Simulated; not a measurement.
# SiNH2 (sextet): trial inputs and their diagnosis

3 inputs are run for SiNH2 (sextet) as typed; the log has to tell whether the result can be used and what must change.

Method: the settings change from run to run; program: unnamed code, Gaussian basis.

20 further runs of the same task are left out: 2 for a known fault of the program, 6 that didn't finish, 12 set aside as unsound or not needed. Runs told in other sessions of the task aren't counted.

### 1 The system

The geometry is a PBE0/def2-TZVP stationary point (not a proven minimum) of the parent state, kept for this charge and spin.

4 atoms, charge 0, spin multiplicity 6.

Atoms are counted from 1 here; the program's logs count them from 0.

Bond lengths: Si1–N2 1.726 Å, N2–H3 1.004 Å, N2–H4 1.004 Å. Angles: Si1–N2–H3 121.8°, Si1–N2–H4 121.8°, H3–N2–H4 116.4°.

### 2 Attempt 1

Contents of in.yaml:

```yaml
crystal:
  periodic: [false, false, false]
  atoms:
    - {symbol: Si, position_ang: [0.000000, 0.000000, 0.651167]}
    - {symbol: N, position_ang: [0.000000, 0.000000, -1.074836]}
    - {symbol: H, position_ang: [0.000000, -0.852806, -1.603987]}
    - {symbol: H, position_ang: [0.000000, 0.852806, -1.603987]}
basis:
  gaussian: {orbitals: "6-31G*"}
magnetization: {spin_polarized: false, initial_magnetization: 5}
correlation: {active_space: {ras: {orbitals: [3, 5, 24], electrons: 31, max_holes: 2, max_particles: 2}, fixed_orbitals: true}}
accuracy: high
```

Started as:

```
$ dft run in.yaml --threads 1 --pin off --events-out ev --progress --plain --max-ram 2393MiB
```

Output:

```text
Functional definition: HF
  name "HF"
  cite "Fock, Z. Phys. 61, 126 (1930) doi:10.1007/BF01340294"
  parent pbe
  exchange = exact_x
  correlation = 0
750 factors; integrals over basis functions are off by at most 3.5e-9 eV
mean field evaluation 1: about -9364.2526 eV, gradient 1.4e1 eV
mean field evaluation 2: about -9364.3354 eV, gradient 1.4e1 eV
mean field evaluation 4: about -9366.2389 eV, gradient 2.3e0 eV
mean field evaluation 8: about -9366.3152 eV, gradient 3.8e-1 eV
mean field evaluation 16: about -9366.3182 eV, gradient 8.5e-7 eV
mean field -9366.31816531 eV, -344.2058438567 hartree, gradient 4.0e-8 eV, S^2 8.750000; 0 other end points of the search recorded, 0 dependent functions left out
reference -9366.31816531 eV, -344.2058438567 hartree; 14, 9 occupied and 24, 29 virtual orbitals, 750 factors
Error: 31 electrons in 32 orbitals form no window around the highest filled level of the reference
```

Wall time 0.33 s (1 thread of Arm Neoverse V2, shared host).

**Diagnosis.** The run stopped with an error. The electron count of the restricted space is wrong. Fix: count the correlated electrons again.

### 3 Attempt 2

Contents of in.yaml:

```yaml
crystal:
  periodic: [false, false, false]
  atoms:
    - {symbol: Si, position_ang: [0.000000, 0.050000, -0.774836]}
    - {symbol: N, position_ang: [0.000000, 0.000000, -1.074836]}
    - {symbol: H, position_ang: [0.000000, -0.852806, -1.603987]}
    - {symbol: H, position_ang: [0.000000, 0.852806, -1.603987]}
basis:
  gaussian: {orbitals: "6-31++G**"}
magnetization: {spin_polarized: false, initial_magnetization: 5}
hamiltonian: {xc: hf}
scf: {lower_state_search: light}
output: {orbitals: {seedname: orbitals}}
```

Same command.

Output:

```text
Functional definition: HF
  name "HF"
  cite "Fock, Z. Phys. 61, 126 (1930) doi:10.1007/BF01340294"
  parent pbe
  exchange = exact_x
  correlation = 0
481 factors; integrals over basis functions are off by at most 1.1e-3 eV
mean field evaluation 1: about -8252.2484 eV, gradient 6.0e1 eV
mean field evaluation 2: about -8252.9836 eV, gradient 6.0e1 eV
mean field evaluation 4: about -8260.5709 eV, gradient 8.3e0 eV
mean field evaluation 8: about -8261.2468 eV, gradient 5.3e-1 eV
mean field evaluation 16: about -8261.2646 eV, gradient 1.4e-5 eV
mean field evaluation 32: about -8260.1373 eV, gradient 1.6e0 eV
a density is far from that of the atoms, so the factors are made again for it
571 factors; integrals over basis functions are off by at most 5.6e-4 eV
mean field evaluation 64: about -8260.6695 eV, gradient 9.6e-1 eV
mean field -8261.26494668 eV, -303.5958871039 hartree, gradient 1.7e-5 eV, S^2 8.750000; 0 other end points of the search recorded, 0 dependent functions left out
reference -8261.26494668 eV, -303.5958871039 hartree; 14, 9 occupied and 40, 45 virtual orbitals, 571 factors
Total energy: -8261.26494668 eV, -303.5958871039 hartree
```

Run time: 0.63 s. Hardware: 1 thread of Arm Neoverse V2, shared host.

**Diagnosis.** The run converged, which proves nothing about the input. One atom lies on top of another. The shortest distance is 0.30 Å, against 1.00 Å in the geometry of step 1. Its energy belongs to another geometry. Fix: restore its position.

### 4 Attempt 3

Contents of in.yaml:

```yaml
crystal:
  periodic: [false, false, false]
  atoms:
    - {symbol: Si, position_ang: [0.000000, 0.000000, 0.651167]}
    - {symbol: N, position_ang: [0.000000, 0.000000, -1.074836]}
    - {symbol: H, position_ang: [0.000000, -0.852806, -1.603987]}
    - {symbol: H, position_ang: [0.000000, 0.852806, -1.603987]}
basis:
  gaussian: {orbitals: cc-pVDZ}
magnetization: {spin_polarized: false, initial_magnetization: 5}
correlation: {active_space: {window: {electrons: 7, orbitals: 7}, places: [1, 2]}}
```

Same command.

Output:

```text
Error: invalid value for `correlation.active_space`: name one of window, places and ras
```

It took 0.03 s on 1 thread of Arm Neoverse V2, shared host.

**Diagnosis.** The run was refused. The active space is defined twice. Cure: keep one definition.

### 5 How the runs ended

```csv
attempt,level,ended,cause,time
1,CISD/6-31G*,stopped by an error,the electron count of the restricted space is wrong,0.33 s
2,HF (ROHF)/6-31++G**,converged,one atom lies on top of another,0.63 s
3,"CASSCF(7,7)/cc-pVDZ",refused,the active space is defined twice,0.03 s
```

1 stopped by an error, 1 converged, 1 refused. The input that converges on a wrong geometry or spin is the dangerous one: no error points at it, so geometry and ⟨S²⟩ have to be checked.
